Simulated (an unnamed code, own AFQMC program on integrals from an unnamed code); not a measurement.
# Si2H3 (doublet): AFQMC on the coupled-cluster ladder at distance Si1–Si2 = 2.952 Å, cc-pVDZ, part 2 of 2

unnamed code, Gaussian basis, and an in-house AFQMC program on its integrals; all values are calculated; cc-pVDZ, frozen cores.

## (9) CCSDT(Q) on UHF

in.yaml

```yaml
crystal:
  periodic: [false, false, false]
  atoms:
    - {symbol: Si, position_ang: [0.004831, 0.000000, 1.373609]}
    - {symbol: Si, position_ang: [0.007355, 0.000000, -1.578390]}
    - {symbol: H, position_ang: [0.568446, 1.206193, 2.045272]}
    - {symbol: H, position_ang: [-1.476458, -0.000005, 1.615533]}
    - {symbol: H, position_ang: [0.568454, -1.206189, 2.045272]}
basis:
  gaussian: {orbitals: cc-pVDZ}
magnetization: {spin_polarized: true, initial_magnetization: 1}
correlation: {method: ccsdt_q, electrons: outside_noble_gas}
```

Command:

```sh
$ dft run in.yaml --threads 1 --pin off --events-out ev --progress --plain --max-ram 1382MiB
```

Log, cut to the lines that bear on the results:

```text
Functional definition: HF
  name "HF"
  cite "Fock, Z. Phys. 61, 126 (1930) doi:10.1007/BF01340294"
  parent pbe
[...]
975 factors; integrals over basis functions are off by at most 2.1e-7 eV
[...]
mean field -15769.03674196 eV, -579.5014116299 hartree, gradient 2.0e-6 eV, S^2 0.868751; 23 other end points of the search recorded, 0 dependent functions left out
determinant -15769.03674196 eV, -579.5014116299 hartree, with singles and doubles -15774.75625094 eV, -579.7115997084 hartree
determinant -15769.00559117 eV, -579.5002668595 hartree, with singles and doubles -15774.73057733 eV, -579.7106562206 hartree
determinant -15768.37971780 eV, -579.4772664373 hartree, with singles and doubles -15773.53987890 eV, -579.6668988601 hartree
determinant -15768.14630623 eV, -579.4686887206 hartree, with singles and doubles -15773.36757163 eV, -579.6605666848 hartree
[...]
determinant -15765.96217956 eV, -579.3884235460 hartree, with singles and doubles -15771.79318031 eV, -579.6027088712 hartree
determinant -15769.03674196 eV, -579.5014116299 hartree, with singles and doubles -15774.76244503 eV, -579.7118273368 hartree
determinant -15769.00559117 eV, -579.5002668595 hartree, with singles and doubles -15774.73184840 eV, -579.7107029313 hartree
10 core orbitals not correlated: weight in the atoms' cores, before any rotation towards them, 1.000 or more for the frozen orbitals, at most 0.000 for the correlated occupied ones
reference -15769.03674196 eV, -579.5014116299 hartree; 6, 5 occupied and 35, 36 virtual orbitals, 975 factors
second order -4.40217143 eV of doubles, -0.00000000 eV of singles
cycle   1  -5.28200285 eV  change   -8.8e-1 eV  update   9.4e-2
[...]
cycle  31  -5.94084428 eV  change    1.5e-7 eV  update   1.2e-6
perturbative correction -0.00955274 eV, -0.0003510567 hartree
Total energy: -15774.98713898 eV, -579.7200846872 hartree
```

Wall time 25 s (1 thread of AMD EPYC 9R45 (Zen 5), shared host); peak memory 0.45 GiB.

From the report: ⟨S²⟩ of the determinant 0.869 (pure doublet: 0.75); correlation -5.9504 eV; T1 0.039; largest double amplitude 0.16.

## (10) Phaseless AFQMC, CISD trial on UHF

It reads the integrals that the CCSD(T) run on this determinant wrote.

Command:

```sh
$ afqmc ham --method phaseless --trial cisd --walkers 60 --populations 1 --least-time 40 --time-step 0.005 --steps-per-block 50 --equilibration-blocks 28 --max-blocks 300 --target-error 0.0004 --factor-cut 1e-05 --start spin_pure --seed 4042 --release-times 0.24,0.51,0.99,1.62,2.4 --release-step 0.03 --release-every 4 --taylor-order 6
```

Log:

```text
orbitals 41  electrons 6 5  factors 299 of 496
reference energy -579.50141065 Eh
CCSD correlation -0.21041549 Eh in 17 cycles, weight of the determinant in the CISD state 0.8287
energy of the start -579.705701 Eh
 block  time / (1/Eh)  mean weight  energy / Eh
     1     0.250  0.9993  -579.704587
     2     0.500  0.9995  -579.706147
     3     0.750  1.0000  -579.708532
     4     1.000  1.0025  -579.710502
     5     1.250  1.0014  -579.711729
     6     1.500  0.9977  -579.711603
     7     1.750  0.9999  -579.716497
     8     2.000  0.9986  -579.718516
     9     2.250  0.9999  -579.717741
    10     2.500  0.9988  -579.714835
    13     3.250  0.9999  -579.714552
    17     4.250  0.9986  -579.714291
    21     5.250  0.9987  -579.722050
    25     6.250  0.9999  -579.722257
    29     7.250  0.9997  -579.717919
    33     8.250  1.0013  -579.718547
    37     9.250  1.0002  -579.715417
    41    10.250  1.0017  -579.714222
    45    11.250  1.0001  -579.718459
    49    12.250  0.9991  -579.719013
    53    13.250  0.9991  -579.715051
    57    14.250  0.9990  -579.715021
    61    15.250  1.0012  -579.715881
    65    16.250  0.9986  -579.719946
    69    17.250  1.0001  -579.725318
    73    18.250  1.0012  -579.722298
    77    19.250  0.9850  -579.715038
    81    20.250  1.0001  -579.721623
    85    21.250  0.9981  -579.719531
    89    22.250  0.9978  -579.720778
    93    23.250  0.9997  -579.719677
    97    24.250  0.9957  -579.714411
   101    25.250  1.0015  -579.718782
   105    26.250  1.0005  -579.716426
   109    27.250  0.9988  -579.721168
   113    28.250  1.0017  -579.718029
   117    29.250  1.0013  -579.718533
   121    30.250  0.9954  -579.721372
   125    31.250  1.0004  -579.719811
   129    32.250  1.0004  -579.719570
   133    33.250  1.0004  -579.718369
   137    34.250  0.9982  -579.717493
   141    35.250  0.9981  -579.719059
   145    36.250  1.0005  -579.720802
   149    37.250  0.9982  -579.713782
   153    38.250  0.9990  -579.718826
   157    39.250  0.9993  -579.720600
   161    40.250  0.9998  -579.716811
   165    41.250  0.9976  -579.720697
   169    42.250  0.9978  -579.715688
   173    43.250  1.0006  -579.721017
   177    44.250  0.9970  -579.715134
   181    45.250  0.9995  -579.722798
   185    46.250  0.9985  -579.717827
blocks merged  error / Eh  count
     1  0.000216  160
     2  0.000260  80
     4  0.000292  40
     8  0.000325  20
    16  0.000400  10
released: time / (1/Eh)  energy / Eh  error  mean overlap
  0.24  -579.718671  0.000422  1.0199
  0.51  -579.718465  0.000514  1.0236
  0.99  -579.719168  0.000572  1.0137
  1.62  -579.719906  0.000574  0.9954
  2.40  -579.720107  0.000628  0.9799
energy -579.718628 +/- 0.000325 Eh
```

Hardware: 1 thread of AMD EPYC 9R45 (Zen 5), shared host.

Energy -15774.9475 ± 0.0089 eV. Caveats: constraint bias not in the error. The error still grows with block length (0.0080 to 0.0109 eV), so the bar may be too small.

## (11) Phaseless AFQMC, single-determinant trial on UHF

It reads the integrals that the CCSD(T) run on this determinant wrote.

Command:

```sh
$ afqmc ham --method phaseless --trial hf --walkers 120 --populations 1 --least-time 40 --time-step 0.005 --steps-per-block 20 --equilibration-blocks 112 --max-blocks 600 --target-error 0.0012000000000000001 --factor-cut 1e-05 --start spin_pure --seed 3410 --taylor-order 6
```

Log:

```text
orbitals 41  electrons 6 5  factors 299 of 496
reference energy -579.50141065 Eh
CCSD correlation -0.21041549 Eh in 17 cycles, weight of the determinant in the CISD state 0.8287
energy of the start -579.503334 Eh
 block  time / (1/Eh)  mean weight  energy / Eh
     1     0.100  0.9987  -579.537146
     2     0.200  0.9996  -579.561019
     3     0.300  1.0020  -579.585382
     4     0.400  1.0022  -579.601423
     5     0.500  1.0024  -579.610356
     6     0.600  1.0019  -579.628202
     7     0.700  1.0012  -579.635331
     8     0.800  0.9994  -579.642283
     9     0.900  1.0000  -579.654588
    10     1.000  1.0005  -579.660644
    18     1.800  0.9990  -579.702291
    35     3.500  1.0002  -579.718466
    52     5.200  1.0000  -579.739086
    69     6.900  1.0006  -579.706557
    86     8.600  0.9997  -579.732513
   103    10.300  0.9998  -579.770937
   120    12.000  0.9985  -579.717176
   137    13.700  1.0000  -579.721206
   154    15.400  1.0004  -579.745912
   171    17.100  0.9995  -579.729322
   188    18.800  1.0013  -579.717131
   205    20.500  1.0006  -579.730727
   222    22.200  0.9991  -579.720296
   239    23.900  1.0007  -579.718457
   256    25.600  1.0019  -579.705263
   273    27.300  1.0001  -579.712633
   290    29.000  1.0005  -579.716490
   307    30.700  0.9999  -579.690936
   324    32.400  0.9988  -579.703477
   341    34.100  0.9990  -579.687711
   358    35.800  1.0019  -579.707619
   375    37.500  1.0004  -579.713075
   392    39.200  0.9998  -579.738907
   409    40.900  1.0002  -579.722688
   426    42.600  1.0000  -579.721230
   443    44.300  0.9972  -579.703282
   460    46.000  0.9997  -579.712436
   477    47.700  0.9986  -579.718417
   494    49.400  0.9996  -579.726182
   511    51.100  0.9993  -579.710552
   528    52.800  0.9992  -579.702073
   545    54.500  1.0012  -579.723065
   562    56.200  1.0006  -579.694389
   579    57.900  1.0006  -579.718672
   596    59.600  0.9971  -579.709743
   613    61.300  1.0003  -579.700534
   630    63.000  1.0018  -579.712092
   647    64.700  0.9977  -579.717657
   664    66.400  1.0003  -579.686104
   681    68.100  1.0009  -579.729765
   698    69.800  0.9995  -579.710152
blocks merged  error / Eh  count
     1  0.000536  600
     2  0.000728  300
     4  0.000975  150
     8  0.001302  75
    16  0.001630  37
    32  0.001891  18
    64  0.002074  9
energy -579.714256 +/- 0.001891 Eh
```

Energy -15774.8285 ± 0.0515 eV. Caveats: constraint bias not in the error; error above the target.

## (12) Free-projection AFQMC, CISD trial on UHF

It reads the integrals that the CCSD(T) run on this determinant wrote.

Command:

```sh
$ afqmc ham --method free --trial cisd --walkers 60 --time-step 0.03 --max-blocks 80 --target-error 0.0004 --factor-cut 1e-05 --seed 7249 --times 0,0.21,0.42,0.81,1.2,1.8,2.4,3 --taylor-order 8
```

Log:

```text
orbitals 41  electrons 6 5  factors 299 of 496
reference energy -579.50141065 Eh
CCSD correlation -0.21041549 Eh in 17 cycles, weight of the determinant in the CISD state 0.8287
repeat  energy at the last time / Eh  error
    10  -579.718103  0.001225
    20  -579.718849  0.000736
    30  -579.719784  0.000684
    40  -579.719457  0.000573
    50  -579.719297  0.000474
    60  -579.719518  0.000480
    70  -579.719550  0.000436
    80  -579.719660  0.000405
time / (1/Eh)  energy / Eh  error  mean overlap
  0.00  -579.711623  0.000153  1.2064
  0.21  -579.714194  0.000186  1.2038
  0.42  -579.715663  0.000169  1.2117
  0.81  -579.717427  0.000192  1.2142
  1.20  -579.718426  0.000263  1.2192
  1.80  -579.719379  0.000337  1.2176
  2.40  -579.719685  0.000379  1.2077
  3.00  -579.719660  0.000405  1.2170
energy -579.719660 +/- 0.000405 Eh
```

Energy -15774.9756 ± 0.0110 eV. Caveats: remainder of the start not in the error; start is not spin pure.

## (13) All levels side by side

On the UHF determinant, counted from CCSDT(Q) (a yardstick, not exact):

```
                                                             level  energy (eV)  from CCSDT(Q) (kJ/mol)  statistical error (kJ/mol)
                                                                HF  -15769.0367                  +574.1
                                                               MP2  -15773.4388                  +149.4
                                                              CCSD  -15774.7624                   +21.7
                                                           CCSD(T)  -15774.9324                    +5.3
                                                          CCSDT(Q)  -15774.9871                     0.0
               Phaseless AFQMC, CISD trial, step 0.005, 60 walkers  -15774.9475                    +3.8                         0.9
Phaseless AFQMC, single-determinant trial, step 0.005, 120 walkers  -15774.8285                   +15.3                         5.0
          Free-projection AFQMC, CISD trial, step 0.03, 60 walkers  -15774.9756                    +1.1                         1.1
```

The functionals' totals stand on their own zeros and serve differences with other points: PBE -15792.155 eV; r2SCAN -15798.778 eV; PBE0 -15793.705 eV; B3LYP -15801.659 eV; wB97M-V -15798.912 eV; B2PLYP -15793.409 eV.

## (14) Summary of results

This closing draws on all 2 parts.

```
                                                      quantity               value
                                  CCSD(T) on UHF from CCSDT(Q)         +5.3 kJ/mol
              Phaseless AFQMC, CISD trial on UHF from CCSDT(Q)   +3.8 ± 0.9 kJ/mol
Phaseless AFQMC, single-determinant trial on UHF from CCSDT(Q)  +15.3 ± 5.0 kJ/mol
        Free-projection AFQMC, CISD trial on UHF from CCSDT(Q)   +1.1 ± 1.1 kJ/mol
```

**Reading.** On UHF the phaseless walk with the CISD trial lies +3.8 kJ/mol from CCSDT(Q), 4 times its error bar. Free projection has no constraint; at the last time it gives +1.1 ± 1.1 kJ/mol, and from a start that isn't spin pure other spins can mix in. Error bars are statistical and leave out the constraint, the time step and what remains of the start.
